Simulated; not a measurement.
# PF (triplet): the correlation ladder at distance F1–P2 = 1.762 Å, 6-31G

Aim: climb from Hartree-Fock through coupled cluster and multireference methods for PF (triplet) at one geometry and basis, and see what each rung misses.

Program: an electronic-structure code, Gaussian basis. Level of theory: 6-31G, core rule «outside noble gas», up to 6 orbitals frozen. These are calculated values, not measurements.

The runs, in order: UHF; CCSD(T) on ROHF; CCSD(T) on UHF; BCCD(T) on ROHF; CISD as a restricted active space (open shells left free, so some higher excitations enter); CCSDT(Q) on ROHF; CCSDT(Q) on UHF; CISDTQ; CCSDTQ on ROHF; CCSDTQ on UHF; CASSCF and MRCISD+Q, 4 electrons in 4 orbitals; CASSCF and NEVPT2, 4 electrons in 4 orbitals; CASSCF and MRCISD+Q, 12 electrons in 8 orbitals; CASSCF and MRCISD+Q(relaxed), 12 electrons in 8 orbitals; CASSCF and NEVPT2, 12 electrons in 8 orbitals; Full CI.

21 further runs of the same task are left out: 3 for a known fault of the program, 14 that didn't finish, 4 set aside as unsound or not needed. Runs told in other sessions of the task aren't counted.

### Step 1. The system

The geometry derives from a PBE0/def2-TZVP stationary point (not a proven minimum). One bond is set to the value named and the two fragments are kept rigid.

2 atoms, charge 0, spin multiplicity 3.

Atoms are counted from 1 here; the program's logs count them from 0.

Bond lengths: F1–P2 1.762 Å.

In the tables R marks a restricted open-shell determinant and U an unrestricted one; 'pair' is the active space of 4 electrons in 4 orbitals; 'valence' is the active space of 12 electrons in 8 orbitals; energies count from the table's Hartree-Fock row.

### Step 2. UHF

in.yaml

```yaml
crystal:
  periodic: [false, false, false]
  atoms:
    - {symbol: F, position_ang: [0.000000, 0.000000, 0.000000]}
    - {symbol: P, position_ang: [0.000000, 0.000000, 1.762000]}
basis:
  gaussian: {orbitals: 6-31G}
magnetization: {spin_polarized: true, initial_magnetization: 2}
hamiltonian: {xc: hf}
output: {orbitals: {seedname: orbitals}}
```

Started as:

```sh
dft run in.yaml --threads 1 --pin off --events-out ev --progress --plain --max-ram 2393MiB
```

The log of the run:

```text
Functional definition: HF
  name "HF"
  cite "Fock, Z. Phys. 61, 126 (1930) doi:10.1007/BF01340294"
  parent pbe
  exchange = exact_x
  correlation = 0
217 factors; integrals over basis functions are off by at most 2.2e-4 eV
mean field evaluation 1: about -11974.4284 eV, gradient 1.5e1 eV
mean field evaluation 2: about -11974.4344 eV, gradient 1.5e1 eV
mean field evaluation 4: about -11975.4830 eV, gradient 1.9e0 eV
mean field evaluation 8: about -11975.5535 eV, gradient 1.9e-1 eV
mean field -11975.55495114 eV, -440.0935271315 hartree, gradient 5.4e-5 eV, S^2 2.011021; 0 other end points of the search recorded, 0 dependent functions left out
reference -11975.55495114 eV, -440.0935271315 hartree; 13, 11 occupied and 9, 11 virtual orbitals, 217 factors
Total energy: -11975.55495114 eV, -440.0935271315 hartree
```

Run time: 0.09 s. Hardware: 1 thread of Arm Neoverse V2, shared host.

From the report: ⟨S²⟩ of the determinant 2.011 (pure triplet: 2.00).

### Step 3. CCSD(T) on ROHF

in.yaml

```yaml
crystal:
  periodic: [false, false, false]
  atoms:
    - {symbol: F, position_ang: [0.000000, 0.000000, 0.000000]}
    - {symbol: P, position_ang: [0.000000, 0.000000, 1.762000]}
basis:
  gaussian: {orbitals: 6-31G}
magnetization: {spin_polarized: false, initial_magnetization: 2}
correlation: {method: ccsd_t, electrons: outside_noble_gas}
output: {forces: true}
```

Same command.

The log of the run (excerpt; [...] marks lines left out):

```text
Functional definition: HF
  name "HF"
  cite "Fock, Z. Phys. 61, 126 (1930) doi:10.1007/BF01340294"
  parent pbe
[...]
217 factors; integrals over basis functions are off by at most 2.2e-4 eV
[...]
mean field -11975.47974796 eV, -440.0907634657 hartree, gradient 2.2e-6 eV, S^2 2.000000; 0 other end points of the search recorded, 0 dependent functions left out
6 core orbitals not correlated: weight in the atoms' cores, before any rotation towards them, 1.000 or more for the frozen orbitals, at most 0.000 for the correlated occupied ones
reference -11975.47974796 eV, -440.0907634657 hartree; 7, 5 occupied and 9, 11 virtual orbitals, 217 factors
second order -4.29250291 eV of doubles, -0.03977383 eV of singles
cycle   1  -4.23091862 eV  change    1.0e-1 eV  update   8.2e-2
[...]
cycle  12  -4.46822180 eV  change    9.5e-7 eV  update   1.6e-6
perturbative correction -0.08046794 eV, -0.0029571424 hartree
[...]
Total energy: -11980.02843770 eV, -440.2579247306 hartree
Atom 0 at     0.000000     0.000000     0.000000 Å, force     0.000000    -0.000000     0.578734 eV/Å
Atom 1 at     0.000000     0.000000     1.762000 Å, force     0.000000    -0.000000    -0.578734 eV/Å
Dipole moment:    -0.000000     0.000000     0.449374 e Å
```

Wall time 0.45 s (1 thread of Arm Neoverse V2, shared host).

From the report: correlation -4.5487 eV; T1 0.024; largest double amplitude 0.07.

### Step 4. CCSD(T) on UHF

in.yaml, as its differences from that of step 3:

```diff
@@ -7,3 +7,3 @@
   gaussian: {orbitals: 6-31G}
-magnetization: {spin_polarized: false, initial_magnetization: 2}
+magnetization: {spin_polarized: true, initial_magnetization: 2}
 correlation: {method: ccsd_t, electrons: outside_noble_gas}
```

Launched as before.

The log of the run (excerpt; [...] marks lines left out):

```text
Functional definition: HF
  name "HF"
  cite "Fock, Z. Phys. 61, 126 (1930) doi:10.1007/BF01340294"
  parent pbe
[...]
217 factors; integrals over basis functions are off by at most 2.2e-4 eV
[...]
mean field -11975.55495114 eV, -440.0935271315 hartree, gradient 2.5e-6 eV, S^2 2.011021; 0 other end points of the search recorded, 0 dependent functions left out
6 core orbitals not correlated: weight in the atoms' cores, before any rotation towards them, 1.000 or more for the frozen orbitals, at most 0.000 for the correlated occupied ones
reference -11975.55495114 eV, -440.0935271315 hartree; 7, 5 occupied and 9, 11 virtual orbitals, 217 factors
second order -4.26836525 eV of doubles, -0.00000000 eV of singles
cycle   1  -4.15773261 eV  change    1.1e-1 eV  update   8.0e-2
[...]
cycle  13  -4.39329812 eV  change   -7.1e-7 eV  update   1.3e-6
perturbative correction -0.07985340 eV, -0.0029345584 hartree
[...]
Total energy: -11980.02810266 eV, -440.2579124179 hartree
Atom 0 at     0.000000     0.000000     0.000000 Å, force     0.000000     0.000000     0.581188 eV/Å
Atom 1 at     0.000000     0.000000     1.762000 Å, force     0.000000     0.000000    -0.581188 eV/Å
Dipole moment:     0.000000    -0.000000     0.449722 e Å
```

Run time: 0.45 s. Hardware: 1 thread of Arm Neoverse V2, shared host.

From the report: ⟨S²⟩ of the determinant 2.011 (pure triplet: 2.00); correlation -4.4732 eV; T1 0.022; largest double amplitude 0.07.

### Step 5. BCCD(T) on ROHF

in.yaml

```yaml
crystal:
  periodic: [false, false, false]
  atoms:
    - {symbol: F, position_ang: [0.000000, 0.000000, 0.000000]}
    - {symbol: P, position_ang: [0.000000, 0.000000, 1.762000]}
basis:
  gaussian: {orbitals: 6-31G}
magnetization: {spin_polarized: false, initial_magnetization: 2}
correlation: {method: bccd_t, electrons: outside_noble_gas}
```

The command is unchanged.

The log of the run (excerpt; [...] marks lines left out):

```text
Functional definition: HF
  name "HF"
  cite "Fock, Z. Phys. 61, 126 (1930) doi:10.1007/BF01340294"
  parent pbe
[...]
217 factors; integrals over basis functions are off by at most 2.2e-4 eV
[...]
mean field -11975.47974796 eV, -440.0907634657 hartree, gradient 2.2e-6 eV, S^2 2.000000; 0 other end points of the search recorded, 0 dependent functions left out
6 core orbitals not correlated: weight in the atoms' cores, before any rotation towards them, 1.000 or more for the frozen orbitals, at most 0.000 for the correlated occupied ones
reference -11975.47974796 eV, -440.0907634657 hartree; 7, 5 occupied and 9, 11 virtual orbitals, 217 factors
second order -4.29250291 eV of doubles, -0.03977383 eV of singles
cycle   1  -4.22861280 eV  change    1.0e-1 eV  update   8.2e-2
[...]
cycle  11  -4.43572400 eV  change    7.2e-7 eV  update   6.8e-6
perturbative correction -0.11671825 eV, -0.0042893165 hartree
Total energy: -11980.03219021 eV, -440.2580626328 hartree
```

Run time: 0.42 s. Hardware: 1 thread of Arm Neoverse V2, shared host.

From the report: correlation -4.5524 eV; largest double amplitude 0.07.

### Step 6. CISD as a restricted active space (open shells left free, so some higher excitations enter)

in.yaml, as its differences from that of step 5:

```diff
@@ -8,2 +8,2 @@
 magnetization: {spin_polarized: false, initial_magnetization: 2}
-correlation: {method: bccd_t, electrons: outside_noble_gas}
+correlation: {active_space: {ras: {orbitals: [5, 2, 9], electrons: 12, max_holes: 2, max_particles: 2}, fixed_orbitals: true}}
```

Launched as before.

The log of the run:

```text
Functional definition: HF
  name "HF"
  cite "Fock, Z. Phys. 61, 126 (1930) doi:10.1007/BF01340294"
  parent pbe
  exchange = exact_x
  correlation = 0
217 factors; integrals over basis functions are off by at most 2.2e-4 eV
mean field evaluation 1: about -11974.1615 eV, gradient 2.2e1 eV
mean field evaluation 2: about -11974.1646 eV, gradient 2.2e1 eV
mean field evaluation 4: about -11975.4572 eV, gradient 1.9e0 eV
mean field evaluation 8: about -11975.4795 eV, gradient 2.1e-1 eV
mean field -11975.47974796 eV, -440.0907634657 hartree, gradient 2.2e-6 eV, S^2 2.000000; 0 other end points of the search recorded, 0 dependent functions left out
reference -11975.47974796 eV, -440.0907634657 hartree; 13, 11 occupied and 9, 11 virtual orbitals, 217 factors
state -11979.73403839 eV, -440.2471057554 hartree
Total energy: -11979.73403839 eV, -440.2471057554 hartree
```

Run time: 0.72 s. Hardware: 1 thread of Arm Neoverse V2, shared host.

From the report: 4,794 determinants.

### Step 7. CCSDT(Q) on ROHF

in.yaml, as its differences from that of step 6:

```diff
@@ -8,2 +8,2 @@
 magnetization: {spin_polarized: false, initial_magnetization: 2}
-correlation: {active_space: {ras: {orbitals: [5, 2, 9], electrons: 12, max_holes: 2, max_particles: 2}, fixed_orbitals: true}}
+correlation: {method: ccsdt_q, electrons: outside_noble_gas}
```

The command is unchanged.

The log of the run (excerpt; [...] marks lines left out):

```text
Functional definition: HF
  name "HF"
  cite "Fock, Z. Phys. 61, 126 (1930) doi:10.1007/BF01340294"
  parent pbe
[...]
393 factors; integrals over basis functions are off by at most 2.6e-8 eV
[...]
mean field -11975.47986714 eV, -440.0907678455 hartree, gradient 2.2e-6 eV, S^2 2.000000; 0 other end points of the search recorded, 0 dependent functions left out
6 core orbitals not correlated: weight in the atoms' cores, before any rotation towards them, 1.000 or more for the frozen orbitals, at most 0.000 for the correlated occupied ones
reference -11975.47986714 eV, -440.0907678455 hartree; 7, 5 occupied and 9, 11 virtual orbitals, 393 factors
second order -4.29258221 eV of doubles, -0.03977391 eV of singles
cycle   1  -4.23097262 eV  change    1.0e-1 eV  update   8.7e-2
[...]
cycle  16  -4.56193784 eV  change   -7.3e-7 eV  update   1.1e-6
perturbative correction -0.01204090 eV, -0.0004424951 hartree
Total energy: -11980.05384588 eV, -440.2588584641 hartree
```

Wall time 3.6 s (1 thread of Arm Neoverse V2, shared host).

From the report: correlation -4.5740 eV; T1 0.023; largest double amplitude 0.08.

### Step 8. CCSDT(Q) on UHF

in.yaml, as its differences from that of step 7:

```diff
@@ -7,3 +7,3 @@
   gaussian: {orbitals: 6-31G}
-magnetization: {spin_polarized: false, initial_magnetization: 2}
+magnetization: {spin_polarized: true, initial_magnetization: 2}
 correlation: {method: ccsdt_q, electrons: outside_noble_gas}
```

Same command.

The log of the run (excerpt; [...] marks lines left out):

```text
Functional definition: HF
  name "HF"
  cite "Fock, Z. Phys. 61, 126 (1930) doi:10.1007/BF01340294"
  parent pbe
[...]
393 factors; integrals over basis functions are off by at most 2.6e-8 eV
[...]
mean field -11975.55507063 eV, -440.0935315228 hartree, gradient 2.5e-6 eV, S^2 2.011021; 0 other end points of the search recorded, 0 dependent functions left out
6 core orbitals not correlated: weight in the atoms' cores, before any rotation towards them, 1.000 or more for the frozen orbitals, at most 0.000 for the correlated occupied ones
reference -11975.55507063 eV, -440.0935315228 hartree; 7, 5 occupied and 9, 11 virtual orbitals, 393 factors
second order -4.26844354 eV of doubles, -0.00000000 eV of singles
cycle   1  -4.15778558 eV  change    1.1e-1 eV  update   8.5e-2
[...]
cycle  16  -4.48689869 eV  change    1.8e-7 eV  update   7.7e-7
perturbative correction -0.01521218 eV, -0.0005590374 hartree
Total energy: -11980.05718150 eV, -440.2589810458 hartree
```

Run time: 2.9 s. Hardware: 1 thread of Arm Neoverse V2, shared host.

From the report: ⟨S²⟩ of the determinant 2.011 (pure triplet: 2.00); correlation -4.5021 eV; T1 0.021; largest double amplitude 0.08.

### Step 9. CISDTQ

in.yaml

```yaml
crystal:
  periodic: [false, false, false]
  atoms:
    - {symbol: F, position_ang: [0.000000, 0.000000, 0.000000]}
    - {symbol: P, position_ang: [0.000000, 0.000000, 1.762000]}
basis:
  gaussian: {orbitals: 6-31G}
magnetization: {spin_polarized: false, initial_magnetization: 2}
correlation: {active_space: {ras: {orbitals: [5, 2, 9], electrons: 12, max_holes: 4, max_particles: 4}, fixed_orbitals: true}}
```

Launched as before.

The log of the run:

```text
Functional definition: HF
  name "HF"
  cite "Fock, Z. Phys. 61, 126 (1930) doi:10.1007/BF01340294"
  parent pbe
  exchange = exact_x
  correlation = 0
217 factors; integrals over basis functions are off by at most 2.2e-4 eV
mean field evaluation 1: about -11974.1615 eV, gradient 2.2e1 eV
mean field evaluation 2: about -11974.1646 eV, gradient 2.2e1 eV
mean field evaluation 4: about -11975.4572 eV, gradient 1.9e0 eV
mean field evaluation 8: about -11975.4795 eV, gradient 2.1e-1 eV
mean field -11975.47974796 eV, -440.0907634657 hartree, gradient 2.2e-6 eV, S^2 2.000000; 0 other end points of the search recorded, 0 dependent functions left out
reference -11975.47974796 eV, -440.0907634657 hartree; 13, 11 occupied and 9, 11 virtual orbitals, 217 factors
state -11980.04224236 eV, -440.2584320424 hartree
Total energy: -11980.04224236 eV, -440.2584320424 hartree
```

Wall time 14 s (1 thread of Arm Neoverse V2, shared host).

From the report: 530,804 determinants.

### Step 10. CCSDTQ on ROHF

in.yaml, as its differences from that of step 9:

```diff
@@ -8,2 +8,2 @@
 magnetization: {spin_polarized: false, initial_magnetization: 2}
-correlation: {active_space: {ras: {orbitals: [5, 2, 9], electrons: 12, max_holes: 4, max_particles: 4}, fixed_orbitals: true}}
+correlation: {method: ccsdtq, electrons: outside_noble_gas}
```

Same command.

The log of the run (excerpt; [...] marks lines left out):

```text
Functional definition: HF
  name "HF"
  cite "Fock, Z. Phys. 61, 126 (1930) doi:10.1007/BF01340294"
  parent pbe
[...]
393 factors; integrals over basis functions are off by at most 2.6e-8 eV
[...]
mean field -11975.47986714 eV, -440.0907678455 hartree, gradient 2.2e-6 eV, S^2 2.000000; 0 other end points of the search recorded, 0 dependent functions left out
6 core orbitals not correlated: weight in the atoms' cores, before any rotation towards them, 1.000 or more for the frozen orbitals, at most 0.000 for the correlated occupied ones
reference -11975.47986714 eV, -440.0907678455 hartree; 7, 5 occupied and 9, 11 virtual orbitals, 393 factors
second order -4.29258221 eV of doubles, -0.03977391 eV of singles
cycle   1  -4.23097262 eV  change    1.0e-1 eV  update   8.8e-2
[...]
cycle  18  -4.57412878 eV  change    1.7e-7 eV  update   1.1e-6
Total energy: -11980.05399592 eV, -440.2588639777 hartree
```

Wall time 44 s (1 thread of Arm Neoverse V2, shared host); peak memory 0.6 GiB.

From the report: correlation -4.5741 eV; T1 0.023; largest double amplitude 0.08.

### Step 11. CCSDTQ on UHF

in.yaml, as its differences from that of step 10:

```diff
@@ -7,3 +7,3 @@
   gaussian: {orbitals: 6-31G}
-magnetization: {spin_polarized: false, initial_magnetization: 2}
+magnetization: {spin_polarized: true, initial_magnetization: 2}
 correlation: {method: ccsdtq, electrons: outside_noble_gas}
```

The command is unchanged.

The log of the run (excerpt; [...] marks lines left out):

```text
Functional definition: HF
  name "HF"
  cite "Fock, Z. Phys. 61, 126 (1930) doi:10.1007/BF01340294"
  parent pbe
[...]
393 factors; integrals over basis functions are off by at most 2.6e-8 eV
[...]
mean field -11975.55507063 eV, -440.0935315228 hartree, gradient 2.5e-6 eV, S^2 2.011021; 0 other end points of the search recorded, 0 dependent functions left out
6 core orbitals not correlated: weight in the atoms' cores, before any rotation towards them, 1.000 or more for the frozen orbitals, at most 0.000 for the correlated occupied ones
reference -11975.55507063 eV, -440.0935315228 hartree; 7, 5 occupied and 9, 11 virtual orbitals, 393 factors
second order -4.26844354 eV of doubles, -0.00000000 eV of singles
cycle   1  -4.15778558 eV  change    1.1e-1 eV  update   8.5e-2
[...]
cycle  17  -4.49909731 eV  change    3.4e-7 eV  update   9.8e-7
Total energy: -11980.05416793 eV, -440.2588702992 hartree
```

It took 43 s on 1 thread of Arm Neoverse V2, shared host; peak memory 0.6 GiB.

From the report: ⟨S²⟩ of the determinant 2.011 (pure triplet: 2.00); correlation -4.4991 eV; T1 0.020; largest double amplitude 0.08.

### Step 12. CASSCF and MRCISD+Q, 4 electrons in 4 orbitals

in.yaml

```yaml
crystal:
  periodic: [false, false, false]
  atoms:
    - {symbol: F, position_ang: [0.000000, 0.000000, 0.000000]}
    - {symbol: P, position_ang: [0.000000, 0.000000, 1.762000]}
basis:
  gaussian: {orbitals: 6-31G}
magnetization: {spin_polarized: false, initial_magnetization: 2}
correlation: {method: fic_mrcisd_q, electrons: outside_noble_gas, active_space: {window: {electrons: 4, orbitals: 4}}}
```

The command is unchanged.

The log of the run (excerpt; [...] marks lines left out):

```text
Functional definition: HF
  name "HF"
  cite "Fock, Z. Phys. 61, 126 (1930) doi:10.1007/BF01340294"
  parent pbe
[...]
217 factors; integrals over basis functions are off by at most 2.2e-4 eV
[...]
mean field -11975.47974796 eV, -440.0907634657 hartree, gradient 2.2e-6 eV, S^2 2.000000; 0 other end points of the search recorded, 0 dependent functions left out
reference -11975.47974796 eV, -440.0907634657 hartree; 13, 11 occupied and 9, 11 virtual orbitals, 217 factors
state -11976.18811371 eV, -440.1167954272 hartree
contracted CI cycle   1: correlation 0.00000000 eV, 0.0000000000 hartree, residual 1.96e1 eV
contracted CI cycle   2: correlation -3.35520463 eV, -0.1233014958 hartree, residual 3.81e0 eV
contracted CI cycle   3: correlation -3.57771195 eV, -0.1314784892 hartree, residual 1.39e0 eV
contracted CI cycle   4: correlation -3.60920114 eV, -0.1326356956 hartree, residual 5.61e-1 eV
contracted CI cycle   5: correlation -3.61525540 eV, -0.1328581854 hartree, residual 2.41e-1 eV
contracted CI cycle   6: correlation -3.61614633 eV, -0.1328909264 hartree, residual 8.59e-2 eV
contracted CI cycle   7: correlation -3.61626234 eV, -0.1328951897 hartree, residual 3.51e-2 eV
contracted CI cycle   8: correlation -3.61628425 eV, -0.1328959949 hartree, residual 1.60e-2 eV
contracted CI cycle   9: correlation -3.61628777 eV, -0.1328961243 hartree, residual 5.59e-3 eV
contracted CI cycle  10: correlation -3.61628821 eV, -0.1328961406 hartree, residual 1.83e-3 eV
contracted CI cycle  11: correlation -3.61628826 eV, -0.1328961425 hartree, residual 7.77e-4 eV
state -11976.18811371 eV, -440.1167954272 hartree; corrected -11979.99467929 eV, -440.2566841320 hartree
Total energy: -11979.99467929 eV, -440.2566841320 hartree
```

Wall time 0.51 s (1 thread of Arm Neoverse V2, shared host).

From the report: 10 determinants; active occupations 1.96, 1.00, 1.00, 0.04.

### Step 13. CASSCF and NEVPT2, 4 electrons in 4 orbitals

in.yaml

```yaml
crystal:
  periodic: [false, false, false]
  atoms:
    - {symbol: F, position_ang: [0.000000, 0.000000, 0.000000]}
    - {symbol: P, position_ang: [0.000000, 0.000000, 1.762000]}
basis:
  gaussian: {orbitals: 6-31G}
magnetization: {spin_polarized: false, initial_magnetization: 2}
correlation: {method: sc_nevpt2, electrons: outside_noble_gas, active_space: {window: {electrons: 4, orbitals: 4}}}
```

Same command.

The log of the run:

```text
Functional definition: HF
  name "HF"
  cite "Fock, Z. Phys. 61, 126 (1930) doi:10.1007/BF01340294"
  parent pbe
  exchange = exact_x
  correlation = 0
217 factors; integrals over basis functions are off by at most 2.2e-4 eV
mean field evaluation 1: about -11974.1615 eV, gradient 2.2e1 eV
mean field evaluation 2: about -11974.1646 eV, gradient 2.2e1 eV
mean field evaluation 4: about -11975.4572 eV, gradient 1.9e0 eV
mean field evaluation 8: about -11975.4795 eV, gradient 2.1e-1 eV
mean field -11975.47974796 eV, -440.0907634657 hartree, gradient 2.2e-6 eV, S^2 2.000000; 0 other end points of the search recorded, 0 dependent functions left out
reference -11975.47974796 eV, -440.0907634657 hartree; 13, 11 occupied and 9, 11 virtual orbitals, 217 factors
state -11976.18811371 eV, -440.1167954272 hartree
state -11976.18811371 eV, -440.1167954272 hartree; corrected -11979.81852895 eV, -440.2502107263 hartree
Total energy: -11979.81852895 eV, -440.2502107263 hartree
```

Run time: 0.18 s. Hardware: 1 thread of Arm Neoverse V2, shared host.

From the report: 10 determinants; active occupations 1.96, 1.00, 1.00, 0.04.

[end of part 1 of 2]
